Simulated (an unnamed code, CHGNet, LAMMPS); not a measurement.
How well does each level of theory give the cohesive energy of bcc V?

Reference value: 5.34 eV/atom (measured, finite-temperature (and zero-point) corrections as in the cited sets; as tabulated in Jana et al. (2018), arXiv:1807.00350).

```tsv
level (code)	value (eV/atom)	cell (Å³/atom)
ReaxFF V_O_C_H (LAMMPS)	5.62	13.18
CHGNet-r²SCAN (CHGNet)	[?]	13.22
LDA (unnamed code)	6.69	12.53
BLYP (unnamed code)	4.67	13.84
PBE (unnamed code)	[?]	13.46
r²SCAN (unnamed code)	4.67	13.27
r²SCAN-D4 (unnamed code)	4.78	13.18
r²SCAN+rVV10 (unnamed code)	4.93	13.17
HSE06 (unnamed code)	[?]	13.00
```

Question: Some entries are withheld; supply them.

Answer: 
- CHGNet-r²SCAN (CHGNet), value (eV/atom): 3.94
- PBE (unnamed code), value (eV/atom): 5.39
- HSE06 (unnamed code), value (eV/atom): 3.55

Errors against the reference: ReaxFF V_O_C_H +0.28 eV/atom, CHGNet-r²SCAN -1.40 eV/atom, LDA +1.35 eV/atom, BLYP -0.67 eV/atom, PBE +0.05 eV/atom, r²SCAN -0.67 eV/atom, r²SCAN-D4 -0.56 eV/atom, r²SCAN+rVV10 -0.41 eV/atom, HSE06 -1.79 eV/atom.

Leaving aside ReaxFF V_O_C_H, CHGNet-r²SCAN, which can be fitted to such values or carry a doubt: Of these levels PBE (+0.05 eV/atom) comes nearest. Farthest off: HSE06 (-1.79 eV/atom). Within 0.5 eV/atom: PBE, r²SCAN+rVV10. A free atom caught in too high a state can't explain HSE06's very large miss: a lower atomic state would make its cohesive energy smaller still.

CHGNet-r²SCAN: free atoms can lie outside what these potentials were trained on. The free V atom was set up with three unpaired electrons (as in its measured ground state) under LDA, BLYP, PBE and HSE06, but with five under the r²SCAN levels, so part of the difference between these groups can come from the atom. BLYP, PBE, HSE06: the free atom's electronic state is in doubt. Each level is taken at its own relaxed cell. Cutoffs and k meshes differ between the levels. The unnamed code's density-functional and Hartree–Fock values are scalar-relativistic unless marked +SOC, with PAW data made under PBE.

Empirical potentials (ReaxFF V_O_C_H) are fitted to chosen data, which need not cover the solid at hand: agreement can be built in, and what lay outside the fit can be far off. Machine-learned potentials (CHGNet-r²SCAN) are trained on DFT data, which may include these solids.

Differences are worked out from the printed values.
